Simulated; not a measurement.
A calculation on 1T (CdI2-type) PtS2 returned lattice constant a 3.577 Å, lattice parameter c 6.474 Å.

For reference: lattice constant a 3.542 Å (measured, temperature not stated, no zero-point or thermal correction; as tabulated in Björkman (2014), arXiv:1406.2436); lattice parameter c 5.036 Å (measured, temperature not stated, zero-point anharmonic expansion removed (computed with revB86b-DF2); no thermal correction; as tabulated in Björkman (2014), arXiv:1406.2436).

Q: Which level of theory produced these numbers?
(A) r²SCANh
(B) LC-ωPBE
(C) PBE
(D) RPBE

A: C, PBE

The others give: RPBE 3.601 Å, 7.416 Å; r²SCANh 3.533 Å, 5.675 Å; LC-ωPBE 3.483 Å, 6.314 Å.

Unless a cell is named, each level is at its own relaxed cell (LC-ωPBE 22.11, PBE 23.91, r²SCANh 20.45, RPBE 27.76 Å³/atom).

Caveats: for a layered or molecular solid the relaxed cell lies over 5 % above the published volume, where the minimum can be shallow (RPBE, r²SCANh, LC-ωPBE, PBE); the cell comes from a level without a dispersion term, which matters for the spacing of layers, chains or molecules (RPBE, r²SCANh, LC-ωPBE, PBE). The program's density-functional and Hartree–Fock values are scalar-relativistic unless marked +SOC, with PAW data made under PBE.
